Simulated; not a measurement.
### Question
Ge (diamond, Fd-3m) is relaxed with PBE (plane waves, PAW). What lattice parameters of the conventional cell result?

### Answer
a = 5.762 Å.

### Question
Is it a metal or does it have a gap at this level?

### Answer
No gap at this level.

Measured, for comparison: gap (eV) 0.79 [static lattice; as given in Anna Miglio, Véronique Brousseau-Couture, Emile Godbout et al., npj Computational Materials (2020), arXiv:2011.12765] against 0.00 (no spin–orbit coupling); a (Å) 5.644 [static lattice; 0 K; as given in Daniel Mejia-Rodriguez, S. B. Trickey, Physical review. B. (2018), arXiv:1807.09216] against 5.762. The calculation is for a static lattice.

The cell was relaxed with PBE under the symmetry of its start. Spin–orbit coupling is left out wherever it is not named.

Potentials: the earlier of the program's two PAW sets.
